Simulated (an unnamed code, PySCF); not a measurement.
**Ladder of methods for the cohesive energy of cubic BN**

Reference value: 6.76 eV/atom (measured, static lattice: zero-point vibration energy added; as tabulated in Mejia-Rodriguez and Trickey (2018), arXiv:1807.09216).

Problem. Which of these levels comes closest to the reference?
A. PBE-D3(BJ) (unnamed code)
B. CCSD (PySCF)
C. LDA (unnamed code)

Solution. B, CCSD (PySCF)

```csv
level (code),value (eV/atom),cell (Å³/atom),error (eV/atom)
LDA (unnamed code),8.05,5.74,+1.29
PBE-D3(BJ) (unnamed code),7.15,5.86,+0.39
r²SCAN+rVV10 (unnamed code),6.94,5.86,+0.18
CCSD (PySCF),6.73 ± 0.2,5.80,-0.03
```

CCSD (-0.03 eV/atom) and r²SCAN+rVV10 (+0.18 eV/atom) come nearest; the bar of 0.2 eV/atom on the CCSD value is too wide to say which of the two is closer. Of the four levels LDA (+1.29 eV/atom) misses by most. Within 0.5 eV/atom: PBE-D3(BJ), r²SCAN+rVV10, CCSD.

Free atoms are spin-polarised, in the lowest state found; at levels without +SOC their spin–orbit coupling is left out.  A ± on a computed value is a rough bar: the spread of its extrapolation, a floor set from checks against published values, or a statistical error. Each level is taken at its own relaxed cell. Cutoffs differ between the levels. The unnamed code's density-functional and Hartree–Fock values are scalar-relativistic unless marked +SOC, with PAW data made under PBE.

Differences are worked out from the printed values.
